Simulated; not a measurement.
With DFT-PBE+D3(BJ) with PAW potentials, Pb in the fcc (Cu type) structure (Fm-3m) relaxes to a = 4.959 Å. Pb has 12 nearest neighbours from 3.51 Å (cuboctahedral).

Electronic character: metallic (no gap).

Measured, for comparison: a (Å) 4.902 [static lattice; 0 K; as given in Gábor I. Csonka, John P. Perdew, Adrienn Ruzsinszky et al., Physical Review B (2009), arXiv:0903.4037] against 4.959. The calculation is for a static lattice.

The PBE+D3(BJ) relaxation kept the symmetry of its start. The pairwise dispersion correction was not fitted to metals. Scalar-relativistic: spin–orbit coupling is off unless named, which matters more the heavier the elements.

Potentials: the later of the program's two PAW sets.
